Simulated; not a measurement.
Computed properties of ZrIr

ZrIr:
```cif
data_IrZr
_chemical_formula_sum 'Zr1 Ir1'
_space_group_name_H-M_alt 'P 1'
_space_group_IT_number 1
_cell_length_a 3.24685
_cell_length_b 3.24685
_cell_length_c 3.24685
_cell_angle_alpha 90.000
_cell_angle_beta 90.000
_cell_angle_gamma 90.000
loop_
_space_group_symop_operation_xyz
  'x, y, z'
loop_
_atom_site_label
_atom_site_type_symbol
_atom_site_fract_x
_atom_site_fract_y
_atom_site_fract_z
_atom_site_occupancy
Zr1 Zr 0.50000 0.50000 0.50000 1
Ir1 Ir 0.00000 0.00000 0.00000 1
```

Space group Pm-3m (No. 221), CsCl type; conventional cell a = 3.2469 Å, b = 3.2469 Å, c = 3.2469 Å, α = 90.00°, β = 90.00°, γ = 90.00°.

Method: plane-wave PAW LDA. Geometry: relaxed at this level of theory. Other levels are named where they apply.

Cell and energy:

```yaml
volume_per_atom: 17.11 Å³
density: 13.75 g/cm³
Formation energy from the elements (no fitted shifts): -0.77 eV/atom
```

Electronic structure:

```yaml
electronic_character: metallic (no gap)
Density of states at the Fermi level: 0.93 states/eV per atom (mean over ±0.08 eV)
```

Mechanics:

```yaml
Bulk modulus (Birch–Murnaghan fit): 219 GPa
Pressure derivative B′: 4.3
Elastic constants (relaxed ions, GPa): C11 = 197, C12 = 227, C44 = 61.6
mechanical_stability: unstable (C has a negative eigenvalue)
```

Phonons:

```yaml
highest_zone_centre_frequency: 4.72 THz
zone_centre_stability: no imaginary mode at Γ
```

Measured values beside these (the calculation is for a static lattice, so differences also hold thermal and zero-point effects unless the basis says static lattice):

| quantity | measured | LDA | basis and source |
|---|---|---|---|
| ΔH_f (eV/atom) | -0.89 | -0.77 | room temperature; 298 K; as given in Amanda Wang, Ryan Kingsbury, Matthew McDermott et al., Scientific Reports (2021), doi:10.1038/s41598-021-94550-5 |

The first step of the workflow began from a Materials Project structure, measured or hypothetical; the Crystallography Open Database files this formula in space group No. 221, but the cells were not matched. Its standing as an ambient phase is unchecked. Symmetry was held in the LDA relaxation. The run is not spin-polarised. As this level gives no gap, shear constants depend on the k-mesh and smearing (Fermi–Dirac, 0.1 eV here). As this level gives no gap, phonon frequencies hold no LO–TO term and depend on the k-mesh and smearing (Fermi–Dirac, 0.1 eV here). The references are the lowest solids computed at this level, not always the standard phases. Spin–orbit coupling is left out wherever it is not named.

Potentials: the later of the program's two PAW sets.
